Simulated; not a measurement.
According to DFT-r²SCAN with PAW potentials, Ag in the fcc (Cu type) structure (Fm-3m) relaxes to a = 4.104 Å. Ag has 12 nearest neighbours from 2.90 Å (cuboctahedral).

Electronic character: metallic (no gap). Gap from r²SCAN with spin–orbit coupling: none (metallic).

An equation-of-state fit gives a bulk modulus of 102 GPa. The relaxed-ion elastic constants in GPa are C11 = 122, C12 = 93.1, C44 = 42.1. The elastic constants imply a Debye temperature near 212 K.

Measured, for comparison: a (Å) 4.062 [static lattice; 0 K; as given in Daniel Mejia-Rodriguez, S. B. Trickey, Physical review. B. (2018), arXiv:1807.09216] against 4.104; B₀ (GPa) 110 [static lattice; 0 K; as given in H. Levämäki, M. P. J. Punkkinen, K. Kokko et al., Physical Review B (2014), arXiv:1402.3671] against 102; C11 (GPa) 131 [0 K or low temperature; 0 K; as given in Changle Li, Song Lu, Levente Vitos, Scripta Materialia (2021), arXiv:2102.01972] against 122. The calculation is for a static lattice.

Symmetry was held in the r²SCAN relaxation. The run is not spin-polarised. As this level gives no gap, shear constants depend on the k-mesh and smearing (Fermi–Dirac, 0.1 eV here). Scalar-relativistic: spin–orbit coupling is off unless named, which matters more the heavier the elements.

Potentials: the later of the program's two PAW sets.
